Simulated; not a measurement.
With r²SCAN (plane waves, PAW), Nb$_{3}$Sn in the A15 (Cr3Si type) structure (Pm-3n) relaxes to a = 5.305 Å. Against the elements it lies at -227 meV/atom, with no fitted shifts.

Electronic character: metallic (no gap). Gap from r²SCAN with spin–orbit coupling: none (metallic).

The bulk modulus is 170 GPa. The relaxed-ion elastic constants in GPa are C11 = 256, C12 = 128, C44 = 28.5. The elastic constants imply a Debye temperature near 269 K. The highest mode at Γ lies at 205 cm^-1. Bader charges are Nb +0.33, Sn -0.99 e.

Measured, for comparison: a (Å) 5.289 [temperature not stated; as given in arXiv:2406.00817] against 5.305; B₀ (GPa) 165 [0 K or low temperature; 4 K; as given in Z. W. Lu, Barry M. Klein, Physical Review Letters (1997), arXiv:cond-mat/9704251] against 170; K_Hill (GPa) 160 [room temperature; 300 K; as given in Z. W. Lu, Barry M. Klein, Physical Review Letters (1997), arXiv:cond-mat/9704251] against 170. The calculation is for a static lattice.

The cell was relaxed with r²SCAN under the symmetry of its start. No spin polarisation was allowed. As this level gives no gap, shear constants depend on the k-mesh and smearing (Fermi–Dirac, 0.1 eV here). As this level gives no gap, phonon frequencies hold no LO–TO term and depend on the k-mesh and smearing (Fermi–Dirac, 0.1 eV here). The references are the lowest solids computed at this level, not always the standard phases. Spin–orbit coupling is left out wherever it is not named.

Potentials: the earlier of the program's two PAW sets. The files were generated under PBE; for other functionals the program regenerates the frozen cores, and for LDA and PBEsol the local potential too.
